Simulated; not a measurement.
**CH4N (quartet): correlated methods under varied settings at distance C1–H5 along a hydrogen transfer = 1.252 Å**

Aim: run CH4N (quartet) at one geometry under a spread of methods and options, and see what each costs and gives.

The runs use an electronic-structure code, Gaussian basis; the settings change from run to run.

5 further runs of the same task are left out: 3 that didn't finish, 2 set aside as unsound or not needed.

### 1 The system

The geometry derives from fragments relaxed apart (PBE0/def2-TZVP) and kept rigid, so it is no stationary point. A hydrogen atom is moved between rigid fragments.

6 atoms, charge 0, spin multiplicity 4.

Atoms are counted from 1 here; the program's logs count them from 0.

Bond lengths: C1–H2 1.090 Å, C1–H3 1.090 Å, C1–H4 1.090 Å, C1–H5 1.252 Å. Angles: H2–C1–H3 109.5°, H2–C1–H4 109.5°, H2–C1–H5 109.5°, H3–C1–H4 109.5°, H3–C1–H5 109.5°, H4–C1–H5 109.5°.

Geometry (Å):

```xyz
6
charge 0, multiplicity 4
C    -1.2631    0.0000    0.0000
H    -1.6263    1.0273    0.0000
H    -1.6263   -0.5137    0.8897
H    -1.6263   -0.5137   -0.8897
H    -0.0111    0.0000    0.0000
N     1.4349    0.0000    0.0000
```

### 2 BCCD(T) on UHF/6-31G*

in.yaml

```yaml
crystal:
  periodic: [false, false, false]
  atoms:
    - {symbol: C, position_ang: [-1.263055, 0.000000, 0.000000]}
    - {symbol: H, position_ang: [-1.626261, 1.027301, 0.000000]}
    - {symbol: H, position_ang: [-1.626261, -0.513650, 0.889668]}
    - {symbol: H, position_ang: [-1.626261, -0.513650, -0.889669]}
    - {symbol: H, position_ang: [-0.011055, 0.000000, 0.000000]}
    - {symbol: N, position_ang: [1.434945, 0.000000, 0.000000]}
basis:
  gaussian: {orbitals: "6-31G*"}
magnetization: {spin_polarized: true, initial_magnetization: 3}
correlation: {method: bccd_t, electrons: outside_noble_gas}
```

Run with:

```
dft run in.yaml --threads 1 --pin off --events-out ev --progress --plain --max-ram 2393MiB
```

Output:

```text
Functional definition: HF
  name "HF"
  cite "Fock, Z. Phys. 61, 126 (1930) doi:10.1007/BF01340294"
  parent pbe
  exchange = exact_x
  correlation = 0
405 factors; integrals over basis functions are off by at most 9.7e-4 eV
mean field evaluation 1: about -2570.7604 eV, gradient 1.4e1 eV
mean field evaluation 2: about -2570.7750 eV, gradient 1.4e1 eV
mean field evaluation 4: about -2572.1842 eV, gradient 2.2e0 eV
mean field evaluation 8: about -2572.2484 eV, gradient 2.2e-3 eV
mean field evaluation 16: about -2572.1539 eV, gradient 2.2e0 eV
mean field -2572.24840520 eV, -94.5283853585 hartree, gradient 2.7e-6 eV, S^2 3.771394; 0 other end points of the search recorded, 0 dependent functions left out
2 core orbitals not correlated: weight in the atoms' cores, before any rotation towards them, 1.000 or more for the frozen orbitals, at most 0.000 for the correlated occupied ones
reference -2572.24840520 eV, -94.5283853585 hartree; 8, 5 occupied and 28, 31 virtual orbitals, 405 factors
second order -5.93772189 eV of doubles, -0.00000000 eV of singles
cycle   1  -6.66443054 eV  change   -7.3e-1 eV  update   5.8e-2
cycle   2  -6.90496102 eV  change   -2.4e-1 eV  update   2.1e-2
cycle   3  -6.95019913 eV  change   -4.5e-2 eV  update   9.1e-3
cycle   4  -6.94928474 eV  change    9.1e-4 eV  update   4.1e-3
cycle   5  -6.94755740 eV  change    1.7e-3 eV  update   1.8e-3
cycle   6  -6.94770104 eV  change   -1.4e-4 eV  update   8.4e-4
cycle   7  -6.94769504 eV  change    6.0e-6 eV  update   3.2e-4
cycle   8  -6.94773000 eV  change   -3.5e-5 eV  update   8.4e-5
cycle   9  -6.94773128 eV  change   -1.3e-6 eV  update   2.7e-5
cycle  10  -6.94773453 eV  change   -3.2e-6 eV  update   9.1e-6
perturbative correction -0.13890932 eV, -0.0051048233 hartree
Total energy: -2579.33504905 eV, -94.7888147165 hartree
```

Wall time 1.8 s (1 thread of Intel Xeon Platinum 8259CL at 2.50GHz, shared host).

From the report: ⟨S²⟩ of the determinant 3.771 (pure quartet: 3.75); correlation -7.0866 eV; largest double amplitude 0.06.

### 3 CCSD(T) on ROHF/def2-SVP

in.yaml: that of step 2 with these lines changed.

```diff
@@ -10,4 +10,5 @@
 basis:
-  gaussian: {orbitals: "6-31G*"}
-magnetization: {spin_polarized: true, initial_magnetization: 3}
-correlation: {method: bccd_t, electrons: outside_noble_gas}
+  gaussian: {orbitals: def2-SVP}
+magnetization: {spin_polarized: false, initial_magnetization: 3}
+correlation: {method: ccsd_t, electrons: outside_noble_gas}
+accuracy: high
```

Same command.

Output (excerpt; [...] marks lines left out):

```text
Functional definition: HF
  name "HF"
  cite "Fock, Z. Phys. 61, 126 (1930) doi:10.1007/BF01340294"
  parent pbe
[...]
1083 factors; integrals over basis functions are off by at most 3.4e-9 eV
[...]
mean field -2570.07102962 eV, -94.4483682818 hartree, gradient 3.1e-8 eV, S^2 3.750000; 0 other end points of the search recorded, 0 dependent functions left out
[...]
2 core orbitals not correlated: weight in the atoms' cores, before any rotation towards them, 1.000 or more for the frozen orbitals, at most 0.000 for the correlated occupied ones
reference -2570.07102962 eV, -94.4483682818 hartree; 8, 5 occupied and 38, 41 virtual orbitals, 1083 factors
second order -6.65273588 eV of doubles, -0.10085145 eV of singles
cycle   1  -7.53687319 eV  change   -7.8e-1 eV  update   5.8e-2
[...]
cycle  23  -7.82337954 eV  change   8.7e-10 eV  update  5.0e-10
perturbative correction -0.16080009 eV, -0.0059092943 hartree
Total energy: -2578.05520925 eV, -94.7417814712 hartree
```

Run time: 3.9 s. Hardware: 1 thread of Intel Xeon Platinum 8259CL at 2.50GHz, shared host.

From the report: correlation -7.9842 eV; T1 0.021; largest double amplitude 0.05.

### 4 CCSD(T) on ROHF/cc-pVDZ

in.yaml: that of step 3 with these lines changed.

```diff
@@ -10,5 +10,4 @@
 basis:
-  gaussian: {orbitals: def2-SVP}
+  gaussian: {orbitals: cc-pVDZ}
 magnetization: {spin_polarized: false, initial_magnetization: 3}
-correlation: {method: ccsd_t, electrons: outside_noble_gas}
-accuracy: high
+correlation: {method: ccsd_t, electrons: valence}
```

The command is unchanged.

Output (excerpt; [...] marks lines left out):

```text
Functional definition: HF
  name "HF"
  cite "Fock, Z. Phys. 61, 126 (1930) doi:10.1007/BF01340294"
  parent pbe
[...]
442 factors; integrals over basis functions are off by at most 1.3e-3 eV
[...]
mean field -2572.39074178 eV, -94.5336161315 hartree, gradient 2.3e-6 eV, S^2 3.750000; 0 other end points of the search recorded, 0 dependent functions left out
[...]
2 core orbitals not correlated: weight in the atoms' cores, before any rotation towards them, 1.000 or more for the frozen orbitals, at most 0.000 for the correlated occupied ones
reference -2572.39074178 eV, -94.5336161315 hartree; 8, 5 occupied and 38, 41 virtual orbitals, 442 factors
second order -6.68416923 eV of doubles, -0.09161713 eV of singles
cycle   1  -7.59303316 eV  change   -8.1e-1 eV  update   5.9e-2
[...]
cycle  10  -7.88828395 eV  change   -5.5e-6 eV  update   7.3e-6
perturbative correction -0.15901561 eV, -0.0058437158 hartree
Total energy: -2580.43804134 eV, -94.8293489355 hartree
```

Run time: 1.7 s. Hardware: 1 thread of Intel Xeon Platinum 8259CL at 2.50GHz, shared host.

From the report: correlation -8.0473 eV; T1 0.021; largest double amplitude 0.05.

### 5 BCCD(T) on ROHF/6-31G*

in.yaml: that of step 4 with these lines changed.

```diff
@@ -10,4 +10,4 @@
 basis:
-  gaussian: {orbitals: cc-pVDZ}
+  gaussian: {orbitals: "6-31G*"}
 magnetization: {spin_polarized: false, initial_magnetization: 3}
-correlation: {method: ccsd_t, electrons: valence}
+correlation: {method: bccd_t, electrons: all, diis_vectors: 2}
```

The command is unchanged.

Output (excerpt; [...] marks lines left out):

```text
Functional definition: HF
  name "HF"
  cite "Fock, Z. Phys. 61, 126 (1930) doi:10.1007/BF01340294"
  parent pbe
[...]
405 factors; integrals over basis functions are off by at most 9.7e-4 eV
[...]
mean field -2572.06332185 eV, -94.5215836707 hartree, gradient 3.6e-6 eV, S^2 3.750000; 0 other end points of the search recorded, 0 dependent functions left out
[...]
reference -2572.06332185 eV, -94.5215836707 hartree; 10, 7 occupied and 28, 31 virtual orbitals, 405 factors
second order -6.19313969 eV of doubles, -0.09848002 eV of singles
cycle   1  -7.04142860 eV  change   -7.5e-1 eV  update   6.2e-2
[...]
cycle  12  -7.31946833 eV  change   -1.9e-5 eV  update   1.7e-5
perturbative correction -0.14092580 eV, -0.0051789275 hartree
Total energy: -2579.52371597 eV, -94.7957480980 hartree
```

Wall time 2.3 s (1 thread of Intel Xeon Platinum 8259CL at 2.50GHz, shared host).

From the report: correlation -7.4604 eV; largest double amplitude 0.06.

### 6 MP2 on UHF/6-31G

in.yaml: that of step 5 with these lines changed.

```diff
@@ -10,4 +10,4 @@
 basis:
-  gaussian: {orbitals: "6-31G*"}
-magnetization: {spin_polarized: false, initial_magnetization: 3}
-correlation: {method: bccd_t, electrons: all, diis_vectors: 2}
+  gaussian: {orbitals: 6-31G}
+magnetization: {spin_polarized: true, initial_magnetization: 3}
+correlation: {method: mp2, electrons: outside_noble_gas}
```

Same command.

Output:

```text
Functional definition: HF
  name "HF"
  cite "Fock, Z. Phys. 61, 126 (1930) doi:10.1007/BF01340294"
  parent pbe
  exchange = exact_x
  correlation = 0
387 factors; integrals over basis functions are off by at most 2.4e-4 eV
mean field evaluation 1: about -2570.3946 eV, gradient 1.3e1 eV
mean field evaluation 2: about -2570.4185 eV, gradient 1.3e1 eV
mean field evaluation 4: about -2571.7493 eV, gradient 2.1e0 eV
mean field evaluation 8: about -2571.8137 eV, gradient 1.9e-1 eV
mean field evaluation 16: about -2571.8149 eV, gradient 7.8e-6 eV
mean field -2571.81493972 eV, -94.5124557959 hartree, gradient 7.8e-6 eV, S^2 3.770484; 0 other end points of the search recorded, 0 dependent functions left out
2 core orbitals not correlated: weight in the atoms' cores, before any rotation towards them, 1.000 or more for the frozen orbitals, at most 0.000 for the correlated occupied ones
reference -2571.81493972 eV, -94.5124557959 hartree; 8, 5 occupied and 16, 19 virtual orbitals, 387 factors
second order -3.62183318 eV of doubles, -0.00000000 eV of singles
Total energy: -2575.43677289 eV, -94.6455557101 hartree
```

Run time: 0.27 s. Hardware: 1 thread of Intel Xeon Platinum 8259CL at 2.50GHz, shared host.

From the report: ⟨S²⟩ of the determinant 3.770 (pure quartet: 3.75).

### 7 CCSD/cc-pVDZ

in.yaml: that of step 6 with these lines changed.

```diff
@@ -10,4 +10,6 @@
 basis:
-  gaussian: {orbitals: 6-31G}
-magnetization: {spin_polarized: true, initial_magnetization: 3}
-correlation: {method: mp2, electrons: outside_noble_gas}
+  gaussian: {orbitals: cc-pVDZ}
+magnetization: {spin_polarized: false, initial_magnetization: 3}
+hamiltonian: {xc: {name: PBE}}
+correlation: {method: ccsd, electrons: outside_noble_gas}
+output: {forces: true}
```

Same command.

Output (excerpt; [...] marks lines left out):

```text
Functional definition: PBE
  name "PBE"
  cite "Perdew, Burke & Ernzerhof, Phys. Rev. Lett. 77, 3865 (1996) doi:10.1103/PhysRevLett.77.3865"
  parent pbe
[...]
442 factors; integrals over basis functions are off by at most 1.3e-3 eV
[...]
mean field -2583.50602078 eV, -94.9420951005 hartree, gradient 5.9e-6 eV, S^2 3.750000; 1 other end points of the search recorded, 0 dependent functions left out
2 core orbitals not correlated: weight in the atoms' cores, before any rotation towards them, 1.000 or more for the frozen orbitals, at most 0.000 for the correlated occupied ones
reference -2571.85656070 eV, -94.5139853389 hartree; 8, 5 occupied and 38, 41 virtual orbitals, 442 factors
second order -7.03899933 eV of doubles, -0.43074668 eV of singles
cycle   1  -8.08699893 eV  change   -6.1e-1 eV  update   5.4e-2
[...]
cycle  11  -8.36151651 eV  change   -7.1e-7 eV  update   2.0e-6
[...]
Total energy: -2580.21807722 eV, -94.8212654030 hartree
Atom 0 at    -1.263055     0.000000     0.000000 Å, force     2.181819     0.000018    -0.000000 eV/Å
Atom 1 at    -1.626261     1.027301     0.000000 Å, force    -0.040212     0.503434    -0.000000 eV/Å
Atom 2 at    -1.626261    -0.513650     0.889668 Å, force    -0.040218    -0.251726     0.435999 eV/Å
Atom 3 at    -1.626261    -0.513650    -0.889669 Å, force    -0.040218    -0.251726    -0.435999 eV/Å
Atom 4 at    -0.011055     0.000000     0.000000 Å, force    -3.988037    -0.000000     0.000000 eV/Å
Atom 5 at     1.434945     0.000000     0.000000 Å, force     1.926867    -0.000000    -0.000000 eV/Å
Dipole moment:    -0.017315    -0.000000     0.000000 e Å
```

It took 6 s on 1 thread of Intel Xeon Platinum 8259CL at 2.50GHz, shared host.

From the report: correlation -8.3615 eV; T1 0.026; largest double amplitude 0.05. The orbitals are Kohn-Sham ones, so correlation energy and T1 don't compare with those on Hartree-Fock orbitals.

### 8 BCCD on UHF/cc-pVDZ

in.yaml: that of step 7 with these lines changed.

```diff
@@ -11,5 +11,4 @@
   gaussian: {orbitals: cc-pVDZ}
-magnetization: {spin_polarized: false, initial_magnetization: 3}
-hamiltonian: {xc: {name: PBE}}
-correlation: {method: ccsd, electrons: outside_noble_gas}
+magnetization: {spin_polarized: true, initial_magnetization: 3}
+correlation: {method: bccd, electrons: outside_noble_gas}
 output: {forces: true}
```

Same command.

Output (excerpt; [...] marks lines left out):

```text
Functional definition: HF
  name "HF"
  cite "Fock, Z. Phys. 61, 126 (1930) doi:10.1007/BF01340294"
  parent pbe
[...]
442 factors; integrals over basis functions are off by at most 1.3e-3 eV
[...]
mean field -2572.56900223 eV, -94.5401670821 hartree, gradient 9.0e-6 eV, S^2 3.770658; 0 other end points of the search recorded, 0 dependent functions left out
2 core orbitals not correlated: weight in the atoms' cores, before any rotation towards them, 1.000 or more for the frozen orbitals, at most 0.000 for the correlated occupied ones
reference -2572.56900223 eV, -94.5401670821 hartree; 8, 5 occupied and 38, 41 virtual orbitals, 442 factors
second order -6.62043351 eV of doubles, -0.00000000 eV of singles
cycle   1  -7.43461585 eV  change   -8.1e-1 eV  update   5.6e-2
[...]
cycle  12  -7.70704748 eV  change    1.3e-6 eV  update   9.3e-7
[...]
Total energy: -2580.27604972 eV, -94.8233958532 hartree
Atom 0 at    -1.263055     0.000000     0.000000 Å, force     2.165713     0.000017    -0.000000 eV/Å
Atom 1 at    -1.626261     1.027301     0.000000 Å, force    -0.038702     0.504839    -0.000000 eV/Å
Atom 2 at    -1.626261    -0.513650     0.889668 Å, force    -0.038708    -0.252428     0.437215 eV/Å
Atom 3 at    -1.626261    -0.513650    -0.889669 Å, force    -0.038708    -0.252428    -0.437215 eV/Å
Atom 4 at    -0.011055     0.000000     0.000000 Å, force    -3.971236    -0.000000    -0.000000 eV/Å
Atom 5 at     1.434945     0.000000     0.000000 Å, force     1.921641     0.000000    -0.000000 eV/Å
Dipole moment:    -0.019387    -0.000000    -0.000000 e Å
```

Wall time 5.5 s (1 thread of Intel Xeon Platinum 8259CL at 2.50GHz, shared host).

From the report: ⟨S²⟩ of the determinant 3.771 (pure quartet: 3.75); correlation -7.7070 eV; largest double amplitude 0.04.

### 9 BCCD(T) on ROHF/cc-pVDZ

in.yaml: that of step 8 with these lines changed.

```diff
@@ -10,5 +10,5 @@
 basis:
-  gaussian: {orbitals: cc-pVDZ}
-magnetization: {spin_polarized: true, initial_magnetization: 3}
-correlation: {method: bccd, electrons: outside_noble_gas}
+  gaussian: {orbitals: cc-pVDZ, point_charges: [{charge: 1.00, position_ang: [4.871, -0.391, 0.623]}]}
+magnetization: {spin_polarized: false, initial_magnetization: 3}
+correlation: {method: bccd_t, electrons: valence, diis_vectors: 2}
 output: {forces: true}
```

Same command.

Output (excerpt; [...] marks lines left out):

```text
Functional definition: HF
  name "HF"
  cite "Fock, Z. Phys. 61, 126 (1930) doi:10.1007/BF01340294"
  parent pbe
[...]
442 factors; integrals over basis functions are off by at most 1.3e-3 eV
[...]
mean field -2572.47324899 eV, -94.5366482155 hartree, gradient 1.4e-6 eV, S^2 3.750000; 0 other end points of the search recorded, 0 dependent functions left out
[...]
2 core orbitals not correlated: weight in the atoms' cores, before any rotation towards them, 1.000 or more for the frozen orbitals, at most 0.000 for the correlated occupied ones
reference -2572.47324899 eV, -94.5366482155 hartree; 8, 5 occupied and 38, 41 virtual orbitals, 442 factors
second order -6.70575685 eV of doubles, -0.10826695 eV of singles
cycle   1  -7.65809560 eV  change   -8.4e-1 eV  update   6.1e-2
[...]
cycle  16  -7.93144570 eV  change   -7.9e-7 eV  update   3.0e-6
perturbative correction -0.16555016 eV, -0.0060838563 hartree
[...]
Total energy: -2580.57024485 eV, -94.8342073250 hartree
Atom 0 at    -1.263055     0.000000     0.000000 Å, force     1.715116     0.000568    -0.000997 eV/Å
Atom 1 at    -1.626261     1.027301     0.000000 Å, force     0.035371     0.548796    -0.001163 eV/Å
Atom 2 at    -1.626261    -0.513650     0.889668 Å, force     0.028925    -0.276915     0.479803 eV/Å
Atom 3 at    -1.626261    -0.513650    -0.889669 Å, force     0.035124    -0.273426    -0.476086 eV/Å
Atom 4 at    -0.011055     0.000000     0.000000 Å, force    -3.291237     0.008155    -0.012994 eV/Å
Atom 5 at     1.434945     0.000000     0.000000 Å, force     1.590564    -0.023638     0.037664 eV/Å
Dipole moment:    -0.262315     0.007915    -0.012617 e Å
```

It took 8.5 s on 1 thread of Intel Xeon Platinum 8259CL at 2.50GHz, shared host; peak memory 0.26 GiB.

From the report: correlation -8.0970 eV; largest double amplitude 0.05.

### 10 The runs in one table

Where basis and cores are those of an earlier UCCSDT(Q)/cc-pVDZ run (-2580.4670 eV), and the state is the same kind, the miss against it is given.

```tsv
level	correlated	functions	energy (eV)	from UCCSDT(Q) (meV)	time
BCCD(T) on UHF/6-31G*	outside noble gas	38	-2579.3350		1.8 s
CCSD(T) on ROHF/def2-SVP	outside noble gas	48	-2578.0552		3.9 s
CCSD(T) on ROHF/cc-pVDZ	valence	48	-2580.4380	28.9	1.7 s
BCCD(T) on ROHF/6-31G*	all	38	-2579.5237		2.3 s
MP2 on UHF/6-31G	outside noble gas	26	-2575.4368		0.27 s
CCSD/cc-pVDZ (on PBE orbitals)	outside noble gas	48	-2580.2181	248.9	6 s
BCCD on UHF/cc-pVDZ	outside noble gas	48	-2580.2760	190.9	5.5 s
BCCD(T) on ROHF/cc-pVDZ (beside a point charge)	valence	48	-2580.5702		8.5 s
```

### 11 Results

```
quantity                                                   value
    runs                                                       8
quickest                                MP2 on UHF/6-31G, 0.27 s
 slowest  BCCD(T) on ROHF/cc-pVDZ (beside a point charge), 8.5 s
```

**Reading.** Total energies in different bases, with other cores or another treatment of relativity can't be set against each other. BCCD(T) on ROHF/cc-pVDZ (beside a point charge) took 32 times as long as MP2 on UHF/6-31G; the jobs differ in more than the method. Among the correlated runs with a miss given, it spans +29 to +249 meV. Cores frozen from Kohn-Sham orbitals shift the total energy.
